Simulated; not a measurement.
Ge:
```cif
data_Ge8
_chemical_formula_sum 'Ge8'
_space_group_name_H-M_alt 'Fd-3m :1'
_space_group_IT_number 227
_space_group_name_Hall 'F 4d 2 3 -1d'
_cell_length_a 5.69985
_cell_length_b 5.69985
_cell_length_c 5.69985
_cell_angle_alpha 90.000
_cell_angle_beta 90.000
_cell_angle_gamma 90.000
loop_
_atom_site_label
_atom_site_type_symbol
_atom_site_symmetry_multiplicity
_atom_site_Wyckoff_symbol
_atom_site_fract_x
_atom_site_fract_y
_atom_site_fract_z
_atom_site_occupancy
Ge1 Ge 8 a 0.00000 0.00000 0.00000 1
```
(The calculation used a cell of 2 atoms; values per cell refer to that cell.)

Relaxed with PBE+D3(BJ).

Which orbitals make up the states near the Fermi level in plane-wave PAW PBE+D3(BJ)?

Within 0.5 eV of the Fermi level: Ge 4p 84 %, Ge 4s 14 %. Projections are on Löwdin-orthogonalised atomic valence shells; empty p or d shells of many metals are not among them.

Tabulate the density of states.

States/eV per cell of 2 atoms, in 0.25 eV bins, energy from the Fermi level.

```
E (eV)  total  Ge 4p  Ge 4s
------  -----  -----  -----
-7.85    0.64   0.25   0.39
-7.60    1.01   0.46   0.55
-7.35    1.01   0.49   0.51
-7.10    0.67   0.31   0.35
-6.85    0.54   0.25   0.28
-6.60    0.45   0.21   0.24
-6.35    0.38   0.18   0.20
-6.10    0.33   0.16   0.17
-5.85    0.29   0.13   0.15
-5.60    0.25   0.12   0.13
-5.35    0.22   0.10   0.11
-5.10    0.19   0.09   0.10
-4.85    0.17   0.08   0.08
-4.60    0.14   0.07   0.07
-4.35    0.29   0.22   0.07
-4.10    1.22   1.14   0.08
-3.85    1.19   1.09   0.09
-3.60    1.07   0.98   0.09
-3.35    1.14   1.05   0.09
-3.10    1.36   1.28   0.08
-2.85    1.52   1.44   0.07
-2.60    1.44   1.37   0.07
-2.35    1.37   1.30   0.06
-2.10    1.30   1.24   0.05
-1.85    1.22   1.18   0.04
-1.60    1.17   1.13   0.03
-1.35    0.93   0.90   0.02
-1.10    0.59   0.57   0.01
-0.85    0.40   0.39   0.01
-0.60    0.27   0.26   0.01
-0.35    0.16   0.16   0.00
-0.10    0.04   0.04   0.00
0.15     0.01   0.00   0.01
0.40     0.08   0.03   0.04
0.65     0.22   0.12   0.09
0.90     0.56   0.33   0.20
1.15     0.89   0.54   0.29
1.40     1.21   0.76   0.37
1.65     1.83   1.17   0.54
1.90     1.53   0.99   0.43
2.15     1.03   0.66   0.28
2.40     0.92   0.60   0.23
2.65     1.09   0.72   0.26
2.90     0.96   0.68   0.19
3.15     0.89   0.67   0.14
3.40     1.52   1.19   0.15
3.65     1.75   1.36   0.15
3.90     1.24   0.97   0.10
4.15     1.09   0.85   0.10
4.40     1.06   0.81   0.08
4.65     1.46   1.04   0.08
```

The cell was relaxed with PBE+D3(BJ) under the symmetry of its start. The measured gap is 0.79 eV (static lattice; measured zero-point renormalisation of 52 meV added back; as given in Anna Miglio, Véronique Brousseau-Couture, Emile Godbout et al., npj Computational Materials (2020), arXiv:2011.12765), which this level misses. Spin–orbit coupling is left out wherever it is not named.

Potentials: the later of the program's two PAW sets.
